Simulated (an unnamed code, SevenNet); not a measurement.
## Zinc-blende AlSb: properties by level of theory

Reference values: elastic constant C11 87.7 GPa (measured, temperature not stated, not corrected to a static lattice; as tabulated in Oses et al. (2018), arXiv:1811.08464); elastic constant C44 40.8 GPa (measured, temperature not stated, no zero-point or thermal correction; as tabulated in Oses et al. (2018), arXiv:1811.08464).

| level (code) | elastic constant C11 (GPa) | elastic constant C44 (GPa) | polycrystal shear modulus (GPa) |
|---|---|---|---|
| SevenNet-0 | 69.1 | 20.3 | ? |
| PBE-D3(BJ) (unnamed code) | 81.2 | 37.9 | ? |
| LC-ωPBE (unnamed code) | 105 | 48.2 | 38.2 |
| PBE0 (unnamed code) | ? | ? | 33.1 |
| r²SCAN0 (unnamed code) | ? | ? | 34.9 |

### Question
What belongs in the gaps?

### Answer

- SevenNet-0, polycrystal shear modulus (GPa): 17.6
- PBE-D3(BJ) (unnamed code), polycrystal shear modulus (GPa): 29.4
- PBE0 (unnamed code), elastic constant C11 (GPa): 88.3
- PBE0 (unnamed code), elastic constant C44 (GPa): 41.8
- r²SCAN0 (unnamed code), elastic constant C11 (GPa): 93.1
- r²SCAN0 (unnamed code), elastic constant C44 (GPa): 44.2

Differences from the reference values (errors of the level alone only where the reference is corrected to a static lattice):

```tsv
level	elastic constant C11 (%)	elastic constant C44 (%)
SevenNet-0	-21	-50
PBE-D3(BJ)	-7.4	-7.1
LC-ωPBE	+19.7	+18.1
PBE0	+0.7	+2.5
r²SCAN0	+6.2	+8.3
```

Nearest: elastic constant C11, not ranked (reference at room or unstated temperature); elastic constant C44, not ranked (reference at room or unstated temperature).

Machine-learned potentials (SevenNet-0) are trained on DFT data: a solid inside that data is no test of them.

Caveats: the dispersion coefficients are held fixed in the derivatives (PBE-D3(BJ)). The unnamed code's density-functional and Hartree–Fock values are scalar-relativistic unless marked +SOC, with PAW data made under PBE.

Unless a cell is named, each level is at its own relaxed cell (SevenNet-0 30.23, PBE-D3(BJ) 29.06, LC-ωPBE 28.18, PBE0 29.30, r²SCAN0 28.98 Å³/atom).

Differences are worked out from the printed values.

Static lattice: no zero-point or thermal effects.
